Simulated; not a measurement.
In HSE06 in a plane-wave PAW code, MgSe in the rock salt structure (Fm-3m) relaxes to a = 5.465 Å. Se has 6 nearest neighbours from 2.73 Å (octahedral); Mg has 6 nearest neighbours from 2.73 Å (octahedral).

The Kohn–Sham gap is 2.66 eV (indirect). The valence maximum lies at Γ and the conduction minimum at X (3 equivalent valleys).

An equation-of-state fit gives a bulk modulus of 66.2 GPa. Bader charges are Se -1.68, Mg +1.68 e.

Measured, for comparison: a (Å) 5.460 [room temperature; as given in M J Lucero, T M Henderson, G E Scuseria, Journal of Physics Condensed Matter (2012), arXiv:1111.4515] against 5.465. The calculation is for a static lattice.

The HSE06 relaxation kept the symmetry of its start. The hybrid was solved on a coarse mesh, the path and, where they were found, the r²SCAN edge points; its band edges are the extreme levels among these. Scalar-relativistic: spin–orbit coupling is off unless named, which matters more the heavier the elements.

Potentials: the later of the program's two PAW sets.
